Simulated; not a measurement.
We consider antifluorite Mg2Si, described by r²SCAN (PAW).

Numerical settings: plane-wave cutoff 500 eV, 12×12×12 k mesh, Fermi–Dirac smearing 0.05 eV, scalar-relativistic PAW data made under PBE.

Cell (relaxed at this level):

```cif
data_Mg8Si4
_chemical_formula_sum 'Mg8 Si4'
_space_group_name_H-M_alt 'Fm-3m'
_space_group_IT_number 225
_space_group_name_Hall '-F 4 2 3'
_cell_length_a 6.33811
_cell_length_b 6.33811
_cell_length_c 6.33811
_cell_angle_alpha 90.000
_cell_angle_beta 90.000
_cell_angle_gamma 90.000
loop_
_atom_site_label
_atom_site_type_symbol
_atom_site_symmetry_multiplicity
_atom_site_Wyckoff_symbol
_atom_site_fract_x
_atom_site_fract_y
_atom_site_fract_z
_atom_site_occupancy
Mg1 Mg 8 c 0.25000 0.25000 0.25000 1
Si1 Si 4 a 0.00000 0.00000 0.00000 1
```
(The calculation used a cell of 3 atoms; values per cell refer to that cell.)

### Question
Estimate the band gap that the calculation returns.

### Answer

band gap: 0.45 eV (on the SCF k mesh)

Measured, for comparison: band gap 0.77 eV (temperature not stated, no zero-point or thermal correction, indirect, Γ–X; as tabulated in Ryu et al. (2019), arXiv:1905.06140). Computed (rounded) less measured: band gap -0.32 eV.

Computing time: around 40 core-seconds (rough).
